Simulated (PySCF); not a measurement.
**HNCO (isocyanic acid): CCSD(T)/def2-TZVPP**

What is the energy change on altering one bond length of HNCO (isocyanic acid) at CCSD(T)/def2-TZVPP? The job is set up through a Python script.

Program for the calculation: PySCF 2.14.0.

1 further run of the same task is left out (set aside as unsound or not needed).

**What is known from experiment.**

Double ionization of gaseous HNCO, studied in an effusive jet by photoelectron–photoelectron coincidence at a photon energy of 40.8 eV, sets in at 32.2 ± 0.2 eV and peaks at 32.8 ± 0.3 eV [1]. The peak is reported as the vertical energy, and is therefore the figure to set beside a calculation at the neutral geometry. With the help of a calculation, the band is assigned to the ³A″ ground state of HNCO²⁺, formed by removing one electron each from the 2a″ and 9a′ orbitals [1]. The vertical triple ionization energy is 65 ± 1 eV, derived from spectral onsets in multi-electron coincidence measurements involving C 1s hole and core–valence states [1].

Infrared bands of the monomer isolated in solid argon at 10 K lie at 3511.5 cm⁻¹ (N–H stretch, in a region containing a Fermi resonance doublet), 770.0 cm⁻¹ (HNC bend) and 573.5 cm⁻¹ (NCO bend) [4]. The antisymmetric NCO stretch is at 2259.0 cm⁻¹ [3][4]. For the N–H stretch, anharmonicity places the observed fundamental well below the harmonic frequency, and the argon matrix lowers it by roughly a further 30 cm⁻¹ from the gas-phase position.

A pure HNCO multilayer on gold at 17 K, examined by reflection–absorption infrared spectroscopy, absorbs at 2240 cm⁻¹ (N=C=O asymmetric stretch) and at 3231, 3362 and 3554 cm⁻¹, all three assigned to N–H stretching [2]. These bands belong to the molecular solid and not to the free molecule; hydrogen bonding probably accounts for the two lower N–H positions. The 3554 cm⁻¹ band lies above that of the argon-isolated monomer, which is unusual for a hydrogen-bonded N–H stretch and makes its assignment doubtful.

Sources

[1] "Double and triple ionization of isocyanic acid" (2019, arXiv:1908.11441)
[2] "Hydrogenation at low temperatures does not always lead to saturation: the case of HNCO" (2015, arXiv:1502.03282)
[3] "Structure and IR Spectroscopic Properties of HNCO Complexes with SO2 Isolated in Solid Argon" (2021, doi:10.3390/molecules26216441)
[4] "Experimental FTIR-MI and Theoretical Studies of Isocyanic Acid Aggregates" (2023, doi:10.3390/molecules28031430)

The runs below aren't set against these values.

### Step 1. The molecule

The species is HNCO (4 atoms), meant as a singlet with charge 0. As SMILES, `N=C=O`. The shape is that of a PBE0-D4/def2-TZVP optimisation.

Bond lengths: N1–C2 1.208 Å, C2–O3 1.161 Å, N1–H4 1.004 Å. Angles: N1–C2–O3 173.0°, C2–N1–H4 125.4°.

### Step 2. A single-point energy at CCSD(T)/def2-TZVPP

run.py

```python
from pyscf import gto, cc

system = gto.M(
    atom='N 0.505000 -0.390800 -0.422600; C -0.462300 0.160800 0.046400; O -1.461800 0.645200 0.383400; H 1.419000 -0.415200 -0.007200',
    basis='def2-tzvpp',
    charge=0,
    verbose=4,
    max_memory=1860,
)

myscf = system.RHF()
myscf.conv_tol = 1e-10
myscf.kernel()
if not myscf.converged:
    myscf = myscf.newton().run(myscf.mo_coeff, myscf.mo_occ)

mycc = cc.CCSD(myscf, frozen=3)
mycc.kernel()
e_t = mycc.ccsd_t()
energy = mycc.e_tot + e_t
print(f'total energy: {energy:.8f} hartree')
```

Run with:

```bash
OMP_NUM_THREADS=1 python run.py
```

What it wrote:

```text
PySCF version 2.14.0

[INPUT] num. atoms = 4
[INPUT] num. electrons = 22
[INPUT] charge = 0
[INPUT] spin (= nelec alpha-beta = 2S) = 0
[INPUT] symmetry False subgroup None
[INPUT] Mole.unit = angstrom
[INPUT] Symbol           X                Y                Z      unit          X                Y                Z       unit  Magmom
[INPUT]  1 N      0.505000000000  -0.390800000000  -0.422600000000 AA    0.954311692905  -0.738504969480  -0.798598260241 Bohr   0.0
[INPUT]  2 C     -0.462300000000   0.160800000000   0.046400000000 AA   -0.873620387386   0.303867960830   0.087683292180 Bohr   0.0
[INPUT]  3 O     -1.461800000000   0.645200000000   0.383400000000 AA   -2.762401648889   1.219251295569   0.724520996158 Bohr   0.0
[INPUT]  4 H      1.419000000000  -0.415200000000  -0.007200000000 AA    2.681521370758  -0.784614286919  -0.013606028097 Bohr   0.0

nuclear repulsion = 59.4805940974794
number of shells = 39
number of NR pGTOs = 154
number of NR cGTOs = 107
basis = def2-tzvpp
ecp = {}

******** <class 'pyscf.scf.hf.RHF'> ********
method = RHF
initial guess = minao
damping factor = 0
level_shift factor = 0
DIIS = <class 'pyscf.scf.diis.CDIIS'>
diis_start_cycle = 1
diis_space = 8
diis_damp = 0
SCF conv_tol = 1e-10
SCF conv_tol_grad = None
SCF max_cycles = 50
direct_scf = True
direct_scf_tol = 1e-13
Set gradient conv threshold to 1e-05
Initial guess from minao.
init E= -168.40503942123
  HOMO = -0.337472820151806  LUMO = 0.0861308120757142  gap/eV = 11.52684
cycle= 1 E= -167.75249141835  delta_E= 0.653  |g|= 0.64  |ddm|= 1.75
  HOMO = -0.456749420836605  LUMO = 0.0988321430664157  gap/eV = 15.11814
cycle= 2 E= -167.800296345815  delta_E= -0.0478  |g|= 0.463  |ddm|= 0.507
  HOMO = -0.460164483133184  LUMO = 0.117620439434528  gap/eV = 15.72233
cycle= 3 E= -167.836750126785  delta_E= -0.0365  |g|= 0.0597  |ddm|= 0.226
  HOMO = -0.454043791959545  LUMO = 0.121221422769711  gap/eV = 15.65376
cycle= 4 E= -167.837529962612  delta_E= -0.00078  |g|= 0.0234  |ddm|= 0.0453
  HOMO = -0.453043180134543  LUMO = 0.122549867559783  gap/eV = 15.66268
cycle= 5 E= -167.837680470412  delta_E= -0.000151  |g|= 0.00723  |ddm|= 0.0188
  HOMO = -0.454270009060831  LUMO = 0.122017696472501  gap/eV = 15.68159
cycle= 6 E= -167.837703692327  delta_E= -2.32e-05  |g|= 0.00281  |ddm|= 0.00663
  HOMO = -0.453888340582875  LUMO = 0.121981464799358  gap/eV = 15.67022
cycle= 7 E= -167.837712643289  delta_E= -8.95e-06  |g|= 0.00126  |ddm|= 0.00547
  HOMO = -0.454000247967894  LUMO = 0.121995263659979  gap/eV = 15.67364
cycle= 8 E= -167.83771473415  delta_E= -2.09e-06  |g|= 0.00039  |ddm|= 0.00296
  HOMO = -0.453959265628335  LUMO = 0.121998921256235  gap/eV = 15.67262
cycle= 9 E= -167.837714926438  delta_E= -1.92e-07  |g|= 9.56e-05  |ddm|= 0.000999
  HOMO = -0.453967569791974  LUMO = 0.121999630340085  gap/eV = 15.67287
cycle= 10 E= -167.837714933034  delta_E= -6.6e-09  |g|= 2.46e-05  |ddm|= 0.0002
  HOMO = -0.453970805663445  LUMO = 0.121997810323244  gap/eV = 15.67290
cycle= 11 E= -167.83771493335  delta_E= -3.16e-10  |g|= 4.85e-06  |ddm|= 4.23e-05
  HOMO = -0.45397118941754  LUMO = 0.121997923229831  gap/eV = 15.67292
cycle= 12 E= -167.837714933359  delta_E= -9.07e-12  |g|= 2.69e-06  |ddm|= 5.45e-06
  HOMO = -0.453971345774661  LUMO = 0.121997817964687  gap/eV = 15.67292
Extra cycle  E= -167.83771493336  delta_E= -9.66e-13  |g|= 1.8e-06  |ddm|= 2.28e-06
converged SCF energy = -167.83771493336

******** <class 'pyscf.cc.ccsd.CCSD'> ********
CC2 = 0
CCSD nocc = 8, nmo = 104
frozen orbitals 3
max_cycle = 50
direct = 0
conv_tol = 1e-07
conv_tol_normt = 1e-05
diis_space = 6
diis_start_cycle = 0
diis_start_energy_diff = 1e+09
Init t2, MP2 energy = -168.412314955316  E_corr(MP2) -0.574600021955178
Init E_corr(CCSD) = -0.574600021955984
cycle = 1  E_corr(CCSD) = -0.551940283648855  dE = 0.0226597383  norm(t1,t2) = 0.0733181
cycle = 2  E_corr(CCSD) = -0.573231974774908  dE = -0.0212916911  norm(t1,t2) = 0.0272604
cycle = 3  E_corr(CCSD) = -0.570747099969232  dE = 0.00248487481  norm(t1,t2) = 0.0158167
cycle = 4  E_corr(CCSD) = -0.572300612867454  dE = -0.0015535129  norm(t1,t2) = 0.00480121
cycle = 5  E_corr(CCSD) = -0.572546584086835  dE = -0.000245971219  norm(t1,t2) = 0.00104539
cycle = 6  E_corr(CCSD) = -0.57248615014968  dE = 6.04339372e-05  norm(t1,t2) = 0.000434576
cycle = 7  E_corr(CCSD) = -0.572433452624568  dE = 5.26975251e-05  norm(t1,t2) = 0.00013872
cycle = 8  E_corr(CCSD) = -0.572447909045765  dE = -1.44564212e-05  norm(t1,t2) = 6.91115e-05
cycle = 9  E_corr(CCSD) = -0.572447625837485  dE = 2.8320828e-07  norm(t1,t2) = 2.89403e-05
cycle = 10  E_corr(CCSD) = -0.57244731821372  dE = 3.07623765e-07  norm(t1,t2) = 9.31535e-06
cycle = 11  E_corr(CCSD) = -0.572447007612586  dE = 3.10601134e-07  norm(t1,t2) = 3.41602e-06
cycle = 12  E_corr(CCSD) = -0.572446873006594  dE = 1.34605991e-07  norm(t1,t2) = 1.24405e-06
cycle = 13  E_corr(CCSD) = -0.572446891839816  dE = -1.88332221e-08  norm(t1,t2) = 4.69739e-07
CCSD converged
E(CCSD) = -168.4101618252002  E_corr = -0.5724468918398165
CCSD(T) correction = -0.0282349044372517
total energy: -168.43839673 hartree
```

Wall time 39 s (1 thread of Intel Xeon at 2.70GHz, shared host); peak memory 0.8 GiB.

### Step 3. The distorted shape at the same level

run.py

```python
from pyscf import gto, cc

molecule = gto.M(
    atom='''
N     -1.118368    -0.683174    -1.740602
C     -2.946300     0.359199    -0.854321
O     -4.835082     1.274582    -0.217483
H      2.681521    -0.784614    -0.013606
''',
    unit='bohr',
    max_memory=1860,
    basis='def2-tzvpp',
    spin=0,
    verbose=3,
)

hf = molecule.RHF()
hf.conv_tol = 1e-10
hf.kernel()
if not hf.converged:
    hf = hf.newton().run(hf.mo_coeff, hf.mo_occ)

mycc = cc.CCSD(hf, frozen=3)
mycc.kernel()
e_t = mycc.ccsd_t()
energy = mycc.e_tot + e_t
print(f'total energy: {energy:.8f} hartree')
```

Run with:

```bash
OMP_NUM_THREADS=1 python run.py
```

What it wrote:

```text
converged SCF energy = -167.601804089184
E(CCSD) = -168.2186554503273  E_corr = -0.6168513611430939
CCSD(T) correction = -0.0461071376866844
total energy: -168.26476259 hartree
```

Wall time 43 s (1 thread of Intel Xeon at 2.70GHz, shared host); peak memory 0.8 GiB.

### Step 4. Summary of results

Level: CCSD(T)/def2-TZVPP, 3 core orbitals frozen.

```
                                                         quantity          value
                                        first shape: total energy  -168.43840 Eh
                first shape: dipole moment (Hartree–Fock density)         2.32 D
                 first shape: HOMO energy (Hartree–Fock orbitals)      -12.35 eV
                 first shape: LUMO energy (Hartree–Fock orbitals)        3.32 eV
               first shape: HOMO–LUMO gap (Hartree–Fock orbitals)       15.67 eV
         first shape: correlation energy (3 core orbitals frozen)     -600.7 mEh
                                      first shape: (T) correction     -28.23 mEh
                                       first shape: T1 diagnostic          0.018
                                    distorted shape: total energy  -168.26476 Eh
            distorted shape: dipole moment (Hartree–Fock density)         3.45 D
             distorted shape: HOMO energy (Hartree–Fock orbitals)      -10.95 eV
             distorted shape: LUMO energy (Hartree–Fock orbitals)       -2.91 eV
           distorted shape: HOMO–LUMO gap (Hartree–Fock orbitals)        8.04 eV
     distorted shape: correlation energy (3 core orbitals frozen)     -663.0 mEh
                                  distorted shape: (T) correction     -46.11 mEh
                                   distorted shape: T1 diagnostic          0.033
energy change with the N1–H4 bond stretched from 1.004 to 2.209 Å       4.725 eV
```

One bond (distorted shape) is far stretched, which a spin-restricted single reference describes badly; perturbation theory on it can break down and give far too much correlation. With the N1–H4 bond stretched from 1.004 to 2.209 Å the energy rises by 4.72 eV (109 kcal/mol). The first shape isn't relaxed at this level, so the change isn't measured from a minimum. A restricted reference can't describe the breaking bond well at this length. The triples (first shape) make up 4.7 % of the correlation energy. The T1 diagnostic (distorted shape) of 0.033 is above the customary mark for such species, so a single reference may not serve. Mulliken charges (distorted shape) of the mean-field density run from -0.53 on N1 to +0.59 on C2. The triples (distorted shape) make up 7.0 % of the correlation energy.
